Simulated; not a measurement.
**Question.** Zr3N4 in space group I-43d (No. 220; N on 16c, Zr on 12a) is relaxed with plane-wave PAW LDA. What lattice parameters of the conventional cell result?

**Answer.** a = 6.657 Å.

**Question.** Give the free coordinates with the occupied sites.

**Answer.** In one choice of origin and axes:

| atom | site | symmetry | x | y | z |
|---|---|---|---|---|---|
| N | 16c | .3. | 0.0717 | 0.0717 | 0.0717 |
| Zr | 12a | -4.. | 0.0000 | 0.2500 | 0.3750 |

**Question.** Is it a metal or does it have a gap at this level?

**Answer.** A gap of 0.79 eV.

Measured, for comparison: gap (eV) 1.60 [N 1s X-ray absorption and emission; temperature not stated; as given in Mikhail Yablonskikh, Dmytro Dzivenko, Judith Bourguille et al., physica status solidi (a) (2013), doi:10.1002/pssa.201330338] against 0.79 (no spin–orbit coupling). The calculation is for a static lattice.

The cell was relaxed with LDA under the symmetry of its start. No spin polarisation was allowed. Spin–orbit coupling is left out wherever it is not named.

Potentials: the later of the program's two PAW sets.
